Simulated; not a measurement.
## Pt: computed property card

Pt:
```
CELL_PARAMETERS angstrom
      0.00000     1.95902     1.95902
      1.95902     0.00000     1.95902
      1.95902     1.95902     0.00000
ATOMIC_POSITIONS crystal
  Pt 0.00000 0.00000 0.00000
```

Space group Fm-3m (No. 225), fcc (Cu type); conventional cell a = b = c = 3.9180 Å, α = β = γ = 90.00°.

Method: DFT-PBEsol with PAW potentials. Structure relaxed to zero pressure with the same functional. Other levels are named where they apply.

Cell and energy:

| Property | Result |
|---|---|
| Volume per atom | 15.04 Å³ |
| Density | 21.54 g/cm³ |

Electronic structure:

| Quantity | Result |
|---|---|
| Electronic character | metallic (no gap) |
| Density of states at the Fermi level | 2.0 states/eV per atom (mean over ±0.08 eV) |

Mechanics:

| Quantity | Value |
|---|---|
| Bulk modulus (Birch–Murnaghan fit) | 287 GPa |
| Pressure derivative B′ | 5.4 |
| Elastic constants (relaxed ions, GPa) | C11 = 360, C12 = 251, C44 = 87.7 |
| Mechanical stability | stable (all eigenvalues of C positive) |
| Hill bulk and shear moduli | 288 and 72.3 GPa |
| Young's modulus | 200 GPa |
| Poisson's ratio | 0.38 |
| Debye temperature from the elastic constants | 250 K |

Measured values beside these (the calculation is for a static lattice, so differences also hold thermal and zero-point effects unless the basis says static lattice):

| quantity | measured | PBEsol | basis and source |
|---|---|---|---|
| a (Å) | 3.913 | 3.918 | static lattice; 0 K; static lattice: zero-point anharmonic expansion removed; as given in Daniel Mejia-Rodriguez, S. B. Trickey, Physical review. B. (2018), arXiv:1807.09216 |
| B₀ (GPa) | 289 | 287 | static lattice; 0 K; corrected for temperature and zero-point phonon effects; as given in H. Levämäki, M. P. J. Punkkinen, K. Kokko et al., Physical Review B (2014), arXiv:1402.3671 |
| C11 (GPa) | 358 | 360 | 0 K or low temperature; 0 K; low-temperature values given for 0 K; zero-point effects included; as given in Changle Li, Song Lu, Levente Vitos, Scripta Materialia (2021), arXiv:2102.01972 |
| C12 (GPa) | 254 | 251 | 0 K or low temperature; 0 K; low-temperature values given for 0 K; zero-point effects included; as given in Changle Li, Song Lu, Levente Vitos, Scripta Materialia (2021), arXiv:2102.01972 |
| C44 (GPa) | 77.4 | 87.7 | 0 K or low temperature; 0 K; low-temperature values given for 0 K; zero-point effects included; as given in Changle Li, Song Lu, Levente Vitos, Scripta Materialia (2021), arXiv:2102.01972 |

The cell was relaxed with PBEsol under the symmetry of its start. The run is not spin-polarised. As this level gives no gap, shear constants depend on the k-mesh and smearing (Fermi–Dirac, 0.1 eV here). On the denser mesh and wider smearing of the elastic run this cell carries a stress of 0.4 GPa. Scalar-relativistic: spin–orbit coupling is off unless named, which matters more the heavier the elements.

Potentials: the later of the program's two PAW sets.
